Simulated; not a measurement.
# CHBSi+ (doublet): correlated methods under varied settings, part 2 of 2

Gaussian basis; the settings change from run to run. Earlier steps stand in the parts before.

## Step 9: CISDT/STO-3G

File in.yaml:

```yaml
crystal:
  periodic: [false, false, false]
  atoms:
    - {symbol: B, position_ang: [0.000000, -0.905839, 0.967609]}
    - {symbol: C, position_ang: [0.000000, 0.561227, 0.868427]}
    - {symbol: Si, position_ang: [0.000000, 0.061485, -0.802988]}
    - {symbol: H, position_ang: [0.000000, 1.315005, 1.647998]}
basis:
  gaussian: {orbitals: STO-3G}
total_charge: 1
magnetization: {spin_polarized: false, initial_magnetization: 1}
correlation: {active_space: {ras: {orbitals: [5, 1, 7], electrons: 11, max_holes: 3, max_particles: 3}, fixed_orbitals: true}}
output: {forces: true}
```

Run with:

```console
$ dft run in.yaml --threads 1 --pin off --events-out ev --progress --plain --max-ram 2393MiB
```

What it wrote:

```text
Functional definition: HF
  name "HF"
  cite "Fock, Z. Phys. 61, 126 (1930) doi:10.1007/BF01340294"
  parent pbe
  exchange = exact_x
  correlation = 0
239 factors; integrals over basis functions are off by at most 1.2e-4 eV
mean field evaluation 1: about -9453.5590 eV, gradient 2.8e1 eV
mean field evaluation 2: about -9453.5882 eV, gradient 2.8e1 eV
mean field evaluation 4: about -9457.0065 eV, gradient 3.4e0 eV
mean field evaluation 8: about -9457.4091 eV, gradient 5.3e-1 eV
mean field evaluation 16: about -9457.4196 eV, gradient 2.7e-6 eV
mean field evaluation 32: about -9456.0197 eV, gradient 4.1e-2 eV
mean field evaluation 64: about -9456.8017 eV, gradient 7.5e0 eV
mean field -9457.41963993 eV, -347.5537612982 hartree, gradient 2.7e-6 eV, S^2 0.750000; 6 other end points of the search recorded, 0 dependent functions left out
reference -9457.41963993 eV, -347.5537612982 hartree; 13, 12 occupied and 7, 8 virtual orbitals, 239 factors
state -9462.08474805 eV, -347.7252008595 hartree
the calculation of the forces begins
Total energy: -9462.08474805 eV, -347.7252008595 hartree
Atom 0 at     0.000000    -0.905839     0.967609 Å, force     0.000000     2.028235    -0.697675 eV/Å
Atom 1 at     0.000000     0.561227     0.868427 Å, force    -0.000000    -2.547856     2.261127 eV/Å
Atom 2 at     0.000000     0.061485    -0.802988 Å, force     0.000000    -0.611668    -1.803257 eV/Å
Atom 3 at     0.000000     1.315005     1.647998 Å, force     0.000000     1.131289     0.239805 eV/Å
Dipole moment:    -0.000000    -0.110829     0.000540 e Å
```

It took 1 s on 1 thread of Arm Neoverse V2, shared host.

From the report: 19,438 determinants.

## Step 10: BCCD on UHF/cc-pVDZ

File in.yaml:

```yaml
crystal:
  periodic: [false, false, false]
  atoms:
    - {symbol: B, position_ang: [0.000000, -0.905839, 0.967609]}
    - {symbol: C, position_ang: [0.000000, 0.561227, 0.868427]}
    - {symbol: Si, position_ang: [0.000000, 0.061485, -0.802988]}
    - {symbol: H, position_ang: [0.000000, 1.315005, 1.647998]}
basis:
  gaussian: {orbitals: cc-pVDZ, fitting: {mean_field: def2-universal-jkfit}}
total_charge: 1
magnetization: {spin_polarized: true, initial_magnetization: 1}
correlation: {method: bccd, electrons: outside_noble_gas, diis_vectors: 2}
```

Same command.

What it wrote:

```text
Functional definition: HF
  name "HF"
  cite "Fock, Z. Phys. 61, 126 (1930) doi:10.1007/BF01340294"
  parent pbe
  exchange = exact_x
  correlation = 0
296 factors; integrals over basis functions are off by at most 2.3e-1 eV
mean field evaluation 1: about -9561.3582 eV, gradient 3.3e1 eV
mean field evaluation 2: about -9564.8251 eV, gradient 2.3e1 eV
mean field evaluation 4: about -9567.9954 eV, gradient 1.6e0 eV
mean field evaluation 8: about -9568.2300 eV, gradient 2.9e-1 eV
mean field evaluation 16: about -9568.0894 eV, gradient 1.3e0 eV
mean field evaluation 32: about -9567.2347 eV, gradient 6.0e-1 eV
mean field evaluation 64: about -9566.2074 eV, gradient 4.0e0 eV
mean field evaluation 96: about -9567.1806 eV, gradient 1.2e-1 eV
mean field evaluation 128: about -9567.1408 eV, gradient 4.2e-1 eV
mean field evaluation 160: about -9564.3062 eV, gradient 8.6e0 eV
mean field evaluation 192: about -9567.5414 eV, gradient 1.8e-1 eV
mean field evaluation 224: about -9559.8126 eV, gradient 1.3e1 eV
mean field evaluation 256: about -9566.0675 eV, gradient 2.7e0 eV
mean field evaluation 288: about -9563.1533 eV, gradient 7.2e-1 eV
mean field evaluation 320: about -9563.6022 eV, gradient 3.0e0 eV
mean field evaluation 352: about -9563.0342 eV, gradient 1.4e0 eV
mean field evaluation 384: about -9562.0645 eV, gradient 3.2e0 eV
mean field -9568.23834008 eV, -351.6262734132 hartree, gradient 2.9e-6 eV, S^2 1.019969; 16 other end points of the search recorded, 0 dependent functions left out
determinant -9568.23834008 eV, -351.6262734132 hartree, with singles and doubles -9575.67583049 eV, -351.8995961444 hartree
determinant -9567.32334816 eV, -351.5926480802 hartree, with singles and doubles -9574.52531001 eV, -351.8573152966 hartree
determinant -9567.18191501 eV, -351.5874505080 hartree, with singles and doubles -9573.78525311 eV, -351.8301187071 hartree
determinant -9567.17012528 eV, -351.5870172431 hartree, with singles and doubles -9573.76405257 eV, -351.8293396015 hartree
determinant -9567.08435251 eV, -351.5838651520 hartree, with singles and doubles -9573.54611425 eV, -351.8213305161 hartree
determinant -9566.55028186 eV, -351.5642384177 hartree, with singles and doubles -9573.80637965 eV, -351.8308950933 hartree
determinant -9566.35363369 eV, -351.5570117306 hartree, with singles and doubles -9573.27366791 eV, -351.8113182977 hartree
determinant -9566.30168858 eV, -351.5551027832 hartree, with singles and doubles -9573.46416917 eV, -351.8183190899 hartree
determinant -9566.23684636 eV, -351.5527198755 hartree, with singles and doubles -9573.20556031 eV, -351.8088153897 hartree
7 core orbitals not correlated: weight in the atoms' cores, before any rotation towards them, 1.000 or more for the frozen orbitals, at most 0.000 for the correlated occupied ones
reference -9568.23834008 eV, -351.6262734132 hartree; 6, 5 occupied and 38, 39 virtual orbitals, 296 factors
second order -6.53911547 eV of doubles, -0.00000000 eV of singles
cycle   1  -7.42613744 eV  change    1.1e-2 eV  update   2.3e-2
cycle   2  -7.43894602 eV  change   -1.3e-2 eV  update   1.2e-2
cycle   3  -7.42999276 eV  change    9.0e-3 eV  update   1.0e-2
cycle   4  -7.43197675 eV  change   -2.0e-3 eV  update   7.1e-3
cycle   5  -7.43572643 eV  change   -3.7e-3 eV  update   4.5e-3
cycle   6  -7.43612232 eV  change   -4.0e-4 eV  update   3.0e-3
cycle   7  -7.43653042 eV  change   -4.1e-4 eV  update   2.3e-3
cycle   8  -7.43682754 eV  change   -3.0e-4 eV  update   1.9e-3
cycle   9  -7.43661769 eV  change    2.1e-4 eV  update   1.6e-3
cycle  10  -7.43625918 eV  change    3.6e-4 eV  update   1.3e-3
cycle  11  -7.43575929 eV  change    5.0e-4 eV  update   1.1e-3
cycle  12  -7.43529443 eV  change    4.6e-4 eV  update   8.9e-4
cycle  13  -7.43499953 eV  change    2.9e-4 eV  update   7.3e-4
cycle  14  -7.43478007 eV  change    2.2e-4 eV  update   6.3e-4
cycle  15  -7.43472495 eV  change    5.5e-5 eV  update   5.4e-4
cycle  16  -7.43470824 eV  change    1.7e-5 eV  update   4.8e-4
cycle  17  -7.43475254 eV  change   -4.4e-5 eV  update   4.3e-4
cycle  18  -7.43480798 eV  change   -5.5e-5 eV  update   3.9e-4
cycle  19  -7.43490632 eV  change   -9.8e-5 eV  update   3.5e-4
cycle  20  -7.43499932 eV  change   -9.3e-5 eV  update   3.1e-4
cycle  21  -7.43511387 eV  change   -1.1e-4 eV  update   2.7e-4
cycle  22  -7.43519158 eV  change   -7.8e-5 eV  update   2.3e-4
cycle  23  -7.43529370 eV  change   -1.0e-4 eV  update   2.0e-4
cycle  24  -7.43533453 eV  change   -4.1e-5 eV  update   1.6e-4
cycle  25  -7.43538041 eV  change   -4.6e-5 eV  update   1.4e-4
cycle  26  -7.43539596 eV  change   -1.6e-5 eV  update   1.1e-4
cycle  27  -7.43540712 eV  change   -1.1e-5 eV  update   9.8e-5
cycle  28  -7.43540473 eV  change    2.4e-6 eV  update   8.6e-5
cycle  29  -7.43540314 eV  change    1.6e-6 eV  update   7.6e-5
cycle  30  -7.43539485 eV  change    8.3e-6 eV  update   6.9e-5
cycle  31  -7.43538504 eV  change    9.8e-6 eV  update   6.3e-5
cycle  32  -7.43536723 eV  change    1.8e-5 eV  update   5.7e-5
cycle  33  -7.43535480 eV  change    1.2e-5 eV  update   4.8e-5
cycle  34  -7.43533778 eV  change    1.7e-5 eV  update   4.3e-5
cycle  35  -7.43532532 eV  change    1.2e-5 eV  update   3.6e-5
cycle  36  -7.43531141 eV  change    1.4e-5 eV  update   3.0e-5
cycle  37  -7.43530600 eV  change    5.4e-6 eV  update   2.4e-5
cycle  38  -7.43529988 eV  change    6.1e-6 eV  update   2.1e-5
cycle  39  -7.43529814 eV  change    1.7e-6 eV  update   1.8e-5
cycle  40  -7.43529755 eV  change    5.9e-7 eV  update   1.5e-5
cycle  41  -7.43529851 eV  change   -9.6e-7 eV  update   1.4e-5
cycle  42  -7.43529939 eV  change   -8.8e-7 eV  update   1.2e-5
cycle  43  -7.43530071 eV  change   -1.3e-6 eV  update   1.1e-5
cycle  44  -7.43530312 eV  change   -2.4e-6 eV  update   1.0e-5
cycle  45  -7.43530666 eV  change   -3.5e-6 eV  update   8.7e-6
WARN: the results are in doubt because among natural orbitals full CI differs from the method by -0.081 eV
Total energy: -9575.67364674 eV, -351.8995158931 hartree
In doubt: among natural orbitals full CI differs from the method by -0.081 eV
```

Wall time 6.5 s (1 thread of Arm Neoverse V2, shared host).

From the report: ⟨S²⟩ of the determinant 1.020 (pure doublet: 0.75); correlation -7.4353 eV; largest double amplitude 0.09. The program marks this result as in doubt; its last lines say why.

## Step 11: All runs side by side

Where basis and cores are those of an earlier RCCSDT(Q)/cc-pVDZ run (-9576.2554 eV), and the state is the same kind, the miss against it is given. † marks a result that the program doubts.

```
                                            level         correlated  functions  energy (eV)  from RCCSDT(Q) (meV)    time
               BCCD/cc-pVDZ (on B3LYP orbitals) †  outside noble gas         51   -9575.5998                 655.6   3.5 s
                  MRCISD+Q(relaxed)(1,5)/STO-3G †            valence         20   -9462.2209                        0.81 s
                                        HF/6-31G*                            51   -9567.3678                        0.24 s
      NEVPT2(11,6)/6-31G (mean of several states)            valence         33   -9567.2252                         1.2 s
NEVPT2(3,4)/STO-3G (excited root 1 of an average)                all         20   -9459.2208                        0.54 s
   BCCD(T) on UHF/cc-pVDZ (beside a point charge)  outside noble gas         51   -9581.1638                           8 s
                                     CISD/cc-pVDZ  outside noble gas         51   -9574.8334                1422.0   3.9 s
                                     CISDT/STO-3G  outside noble gas         20   -9462.0847                           1 s
                            BCCD on UHF/cc-pVDZ †  outside noble gas         51   -9575.6736                 581.8   6.5 s
```

## Step 12: Outcome

This closing draws on all 2 parts.

```
quantity                                                value
    runs                                                    9
quickest                                    HF/6-31G*, 0.24 s
 slowest  BCCD(T) on UHF/cc-pVDZ (beside a point charge), 8 s
```

**Reading.** Total energies in different bases, with other cores or another treatment of relativity can't be set against each other. BCCD(T) on UHF/cc-pVDZ (beside a point charge) took 33 times as long as HF/6-31G*; the jobs differ in more than the method. Among the correlated runs with a miss given, it spans +582 to +1422 meV. Cores frozen from Kohn-Sham orbitals shift the total energy.
